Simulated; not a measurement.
**Zr$_{3}$N$_{4}$: computed property card**

Zr$_{3}$N$_{4}$:
```
CELL_PARAMETERS angstrom
     -3.35130     3.35130     3.35130
      3.35130    -3.35130     3.35130
      3.35130     3.35130    -3.35130
ATOMIC_POSITIONS crystal
  N  0.14175 0.14175 0.14175
  N  0.85825 0.50000 0.00000
  N  0.50000 0.00000 0.35825
  N  0.00000 0.85825 0.50000
  N  0.35825 0.50000 0.00000
  N  0.64175 0.64175 0.64175
  N  0.00000 0.35825 0.50000
  N  0.50000 0.00000 0.85825
  Zr 0.25000 0.62500 0.37500
  Zr 0.37500 0.25000 0.62500
  Zr 0.75000 0.87500 0.12500
  Zr 0.12500 0.75000 0.87500
  Zr 0.62500 0.37500 0.25000
  Zr 0.87500 0.12500 0.75000
```

Space group I-43d (No. 220); conventional cell a = b = c = 6.7026 Å, α = β = γ = 90.00°.

Method: DFT-PBEsol with PAW potentials. Geometry: relaxed at this level of theory. Other levels are named where they apply.

### Cell and energy

- Volume per atom: 10.75 Å³
- Density: 7.27 g/cm³
- Formation energy from the elements (no fitted shifts): -1.67 eV/atom

### Electronic structure

Band gap: 0.75 eV (direct)
Valence-band maximum: at Γ
Conduction-band minimum: at Γ
Electron effective mass, band 1 of 2 at the edge: 0.42 along [100], 0.38 along [110], 0.35 along [111] (mₑ)
Electron effective mass, band 2 of 2 at the edge: 0.30 along [100], 0.32 along [110], 0.35 along [111] (mₑ)
Hole effective mass, band 1 of 3 at the edge: 0.24 along [100], 0.38 along [110], 0.48 along [111] (mₑ)
Hole effective mass, band 2 of 3 at the edge: 0.62 along [110], 0.93 along [111] (mₑ)
Hole effective mass, band 3 of 3 at the edge: 0.93 along [111] (mₑ)
HSE06 gap on the PBEsol cell: 1.68 eV
Gap with spin–orbit coupling: 0.73 eV

### Mechanics

- Elastic constants (relaxed ions, GPa): C11 = 436, C12 = 150, C44 = 141
- Mechanical stability: stable (all eigenvalues of C positive)
- Hill bulk and shear moduli: 245 and 142 GPa
- Young's modulus: 356 GPa
- Poisson's ratio: 0.26
- Debye temperature from the elastic constants: 662 K
- Piezoelectric stress constants (proper, relaxed ions, C/m²): e14 = e25 = e36 = -1.12

### Dielectric response

- Electronic dielectric constant ε∞ (DFPT) = 13.2
- Static dielectric constant ε0 (ions relaxed, cell fixed) = 38.4
- Born charges (a third of the trace) = N -3.72, Zr +4.96 e
- Largest static χ(2) component = 12 pm/V

### Phonons

- Highest zone-centre frequency (without LO–TO term): 19.53 THz
- Zone-centre stability: no imaginary mode at Γ

Measured values beside these (the calculation is for a static lattice, so differences also hold thermal and zero-point effects unless the basis says static lattice):

| quantity | measured | PBEsol | basis and source |
|---|---|---|---|
| gap (eV) | 1.60 | 0.75 (0.73 with spin–orbit coupling); HSE06 1.68 | N 1s X-ray absorption and emission; sample bears oxygen; temperature not stated; as given in Mikhail Yablonskikh, Dmytro Dzivenko, Judith Bourguille et al., physica status solidi (a) (2013), doi:10.1002/pssa.201330338 |

Symmetry was held in the PBEsol relaxation. The run is not spin-polarised. Signs of piezoelectric constants follow the polarity of the cell as given. The references are the lowest solids computed at this level, not always the standard phases (solids in place of the gases). Scalar-relativistic: spin–orbit coupling is off unless named, which matters more the heavier the elements.

Potentials: the later of the program's two PAW sets.
